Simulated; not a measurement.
Chalcopyrite CuGaS₂

These are HSE06 (plane waves, PAW) values and carry that method's errors.

Settings: plane-wave cutoff 460 eV, 6×6×6 k mesh, Fermi–Dirac smearing 0.01 eV, no spin polarisation, scalar-relativistic PAW data made under PBE.

Cell (relaxed at this level):

```cif
data_Cu4Ga4S8
_chemical_formula_sum 'Ga4 Cu4 S8'
_space_group_name_H-M_alt 'I-42d'
_space_group_IT_number 122
_space_group_name_Hall 'I -4 2bw'
_cell_length_a 5.36519
_cell_length_b 5.36519
_cell_length_c 10.53285
_cell_angle_alpha 90.000
_cell_angle_beta 90.000
_cell_angle_gamma 90.000
loop_
_atom_site_label
_atom_site_type_symbol
_atom_site_symmetry_multiplicity
_atom_site_Wyckoff_symbol
_atom_site_fract_x
_atom_site_fract_y
_atom_site_fract_z
_atom_site_occupancy
Ga1 Ga 4 b 0.00000 0.00000 0.50000 1
Cu1 Cu 4 a 0.00000 0.00000 0.00000 1
S1 S 8 d 0.25531 0.25000 0.12500 1
```
(The calculation used a cell of 8 atoms; values per cell refer to that cell.)

* **band gap**: 2.15 eV (on the SCF k mesh) (direct)

Measured, for comparison: band gap 2.5 eV (temperature not stated, no zero-point or thermal correction, direct or pseudo-direct at Γ; as tabulated in Ghosh et al. (2024), arXiv:2401.16805).

Spin–orbit coupling is not included.

Static lattice: no zero-point or thermal effects.

The result took about 2.7 core-hours (a rough figure).
